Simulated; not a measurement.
**S⁴⁺ in [Ne] 3s2: an all-electron calculation**

What are the levels of the sulfur ion S4+, how large are its shells, and how does its energy divide?

Program: a radial shooting solver on a logarithmic mesh, Libxc functionals. Level of theory: scalar-relativistic Kohn-Sham, PBE, spin-polarised, spherical densities, finite nucleus. These are calculated values, not measurements, unless marked.

## Step 1: The system

* element: sulfur (Z = 16)
* charge: +4
* electrons: 12
* configuration: [Ne] 3s2
* nuclear rms radius: 3.2611 fm

The outer shells:

S⁴⁺
```
[Ne] core
3s [↑↓]
```

## Step 2: Self-consistent calculation

Settings of this run:

```text
Z 16
configuration [Ne] 3s2
relativity scalar-relativistic
functional pbe,pbe
spin polarised
nucleus finite rms 3.2611 fm
c 137.035999084
```

Started as:

```bash
$ python run_ks.py task.json out
```

All runs below come from this command, one after another.

Q: Predict the outcome of this run.

**Answer**, as computed:

| quantity | value |
| --- | --- |
| total energy | -394.82336 hartree |
| exchange-correlation share of it | 6.06 % |
| −T/E | 1.0041 |
| highest occupied level | 3s, -65.926 eV |
| most extended occupied level | 3s up, <r> = 1.47 bohr |
| radius at density 0.001 e/bohr³ | 2.80 bohr |
| maxima of the radial density | 2 |
| ionisation energy, NIST | 72.595 (exp.) eV |

What this shows: 3 principal shells are occupied and 2 maxima appear in the radial density; where shells overlap, one shows as a shoulder or not at all. Relativity lifts −T/E to 1.004. Minus the highest eigenvalue, 65.926 eV, is 91 % of the tabulated ionisation energy (72.595 eV). 

**Sources of the measured values.**

From NIST: ionisation energy of S⁴⁺ 72.5945 eV.

Time and hardware: the run behind this took 0.14 s (wall time) on one thread of Arm Neoverse N1. The host was shared with other jobs.
